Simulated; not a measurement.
# C6H7N: one species, many methods

How much do the methods differ for C6H7N? The plan is to run it at one geometry with functionals of several rungs and with coupled cluster. The yardstick is the atomisation energy at the CCSD(T) limit.

Program: an electronic-structure code, Gaussian basis. Level of theory: functionals in def2-TZVPP, the program's frozen cores in correlated methods. These are calculated values, not measurements.

The runs, in order: LDA (SPW92), PBE-D4, revPBE-D4, BLYP-D4, r2SCAN-D4, B97M-V, PBE0-D4, B3LYP-D4, r2SCANh-D4, r2SCAN0-D4, HSE06-D4, BHLYP-D4, CAM-B3LYP-D4, LC-ωPBE, ωB97X-V, ωB97M-V, B2PLYP, PBE-QIDH; CCSD(T)/def2-SVP; CCSD(T)/def2-TZVPP; MP2/def2-QZVPP; extrapolation to the limit; RPA on PBE.

## (1) Structure used throughout

All runs share one geometry, relaxed beforehand with PBE0-D4 in a triple-zeta def2 set.

SMILES `Cc1ccccn1`, 14 atoms, charge 0, spin multiplicity 1.

Atoms are counted from 1 here; the program's logs count them from 0.

Bond lengths: C1–C2 1.495 Å, C1–H8 1.090 Å, C1–H9 1.092 Å, C1–H10 1.092 Å, C2–C3 1.392 Å, C2–N7 1.334 Å, C3–C4 1.384 Å, C3–H11 1.084 Å, C4–C5 1.384 Å, C4–H12 1.084 Å, C5–C6 1.387 Å, C5–H13 1.083 Å, C6–N7 1.326 Å, C6–H14 1.087 Å. Angles: C2–C1–H8 111.8°, C2–C1–H9 110.1°, C2–C1–H10 110.1°, H8–C1–H9 108.8°, H8–C1–H10 108.8°, H9–C1–H10 107.0°, C1–C2–C3 121.6°, C1–C2–N7 116.5°, C3–C2–N7 121.9°, C2–C3–C4 119.3°, C2–C3–H11 120.0°, C4–C3–H11 120.8°, C3–C4–C5 118.8°, C3–C4–H12 120.4°, C5–C4–H12 120.8°, C4–C5–C6 117.9°, C4–C5–H13 121.6°, C6–C5–H13 120.5° and more.

## (2) LDA

This LDA is Slater exchange with PW92 correlation.

Contents of in.yaml:

```yaml
crystal:
  periodic: [false, false, false]
  atoms:
    - {symbol: C, position_ang: [1.543757, 0.579866, 1.478562]}
    - {symbol: C, position_ang: [0.509394, 0.249773, 0.450199]}
    - {symbol: C, position_ang: [-0.159272, -0.971265, 0.453570]}
    - {symbol: C, position_ang: [-1.108339, -1.225746, -0.521456]}
    - {symbol: C, position_ang: [-1.363065, -0.253800, -1.473318]}
    - {symbol: C, position_ang: [-0.647722, 0.931827, -1.397148]}
    - {symbol: N, position_ang: [0.263105, 1.185879, -0.467479]}
    - {symbol: H, position_ang: [1.684587, -0.236221, 2.187924]}
    - {symbol: H, position_ang: [2.499028, 0.795608, 0.994603]}
    - {symbol: H, position_ang: [1.253973, 1.478662, 2.027705]}
    - {symbol: H, position_ang: [0.065611, -1.709503, 1.214524]}
    - {symbol: H, position_ang: [-1.640659, -2.170333, -0.536962]}
    - {symbol: H, position_ang: [-2.095638, -0.404942, -2.256585]}
    - {symbol: H, position_ang: [-0.817861, 1.720894, -2.125341]}
basis:
  gaussian: {orbitals: def2-TZVPP}
hamiltonian: {xc: lda}
output: {orbitals: {seedname: orbitals}}
```

Started as:

```sh
$ dft run in.yaml --threads 2 --pin off --events-out ev --progress --plain --max-ram 22528MiB --backend cuda --devices 0, --max-vram 18GiB
```

After this run come: PBE-D4 (GGA); revPBE-D4 (GGA); BLYP-D4 (GGA); r2SCAN-D4 (meta-GGA); B97M-V (meta-GGA); B3LYP-D4 (hybrid); r2SCANh-D4 (hybrid); r2SCAN0-D4 (hybrid); HSE06-D4 (hybrid); BHLYP-D4 (hybrid); CAM-B3LYP-D4 (range-separated); LC-ωPBE (range-separated); ωB97X-V (range-separated); ωB97M-V (range-separated); B2PLYP (double hybrid); PBE-QIDH (double hybrid); CCSD(T) in def2-SVP; CCSD(T) in def2-TZVPP; MP2 in def2-QZVPP; RPA on PBE orbitals.

Q: Predict the results of all the runs planned. Wanted: atomisation energy, CCSD(T)/CBS; farthest beyond LDA; mean size of error, GGA; mean size of error, meta-GGA; mean size of error, hybrid; mean size of error, range-separated; mean size of error, double hybrid; gap, smallest and largest; T1 diagnostic.

As calculated:

| quantity | value |
| --- | --- |
| atomisation energy, CCSD(T)/CBS | 1532.7 kcal/mol |
| functionals within 7.7 kcal/mol (0.5 %) | r2SCANh-D4, ωB97X-V, B2PLYP |
| farthest beyond LDA | PBE-D4 (+63.9 kcal/mol) |
| mean size of error, GGA | 34.3 kcal/mol |
| mean size of error, meta-GGA | 13.4 kcal/mol |
| mean size of error, hybrid | 21.4 kcal/mol |
| mean size of error, range-separated | 10.4 kcal/mol |
| mean size of error, double hybrid | 7.1 kcal/mol |
| gap, smallest and largest | 3.94 eV (LDA (SPW92)), 11.22 eV (LC-ωPBE) |
| T1 diagnostic | 0.0117 |
| triples share of the correlation energy | 4.9 % |

**Reading.** The LDA atomisation energy is off by 247.9 kcal/mol (16 %): it overbinds. PBE-D4 misses by +63.9 kcal/mol. Double hybrids carry the basis error of their MP2 part in triple zeta, and no dispersion term here, so their miss is partly the set-up's. Taken by rung, double hybrid functionals do best (7.1 kcal/mol on average) and GGA ones worst beyond LDA (34.3 kcal/mol). The gap between the best rungs is small, so their order is not settled. Misses under about 7.7 kcal/mol are within the doubt on the reference itself, which lacks core-valence correlation, relativity and higher excitations. Hartree-Fock recovers 73 % of the binding; the rest is correlation. CCSD(T) in def2-SVP is off by -57.0 kcal/mol, more than most functionals: a good method in a small basis is no reference. Orbital gaps span 3.9 to 11.2 eV; exact exchange widens them. Against the measured enthalpy of formation, CCSD(T)/CBS is off by +6.0 kcal/mol and PBE-D4 by -57.9 kcal/mol. Left out at every level are anharmonicity, which would lower the calculated values a little, and the spin-orbit lowering of the C atoms, which would raise them a little; core-valence correlation, missing in the reference, would lower it. The restricted reference is unstable towards a spin-broken one.

**Sources of the measured values.**

CRC Handbook of Chemistry and Physics reports, for the gas of C6H7N at 298.15 K: enthalpy of formation 99.2 kJ/mol.

Time and hardware: 23 of the runs behind this (inputs of 14 atoms) took 3.5 s to 1.9 min of wall time each (median 5.5 s), on one NVIDIA H100 GPU, with 2 threads of AMD EPYC 7R13. Of these: PBE0-D4/def2-TZVPP single point, 3.5 s; BHLYP-D4/def2-TZVPP single point, 4.2 s; LC-wPBE/def2-TZVPP single point, 4.9 s; r2SCANh-D4/def2-TZVPP single point, 5.5 s; wB97X-V/def2-TZVPP single point, 7.5 s; PBE0-D4/def2-TZVP vibrational analysis, 1.9 min. Each time covers all that its run computed. The hosts and some GPUs were shared, and the program was a development build.
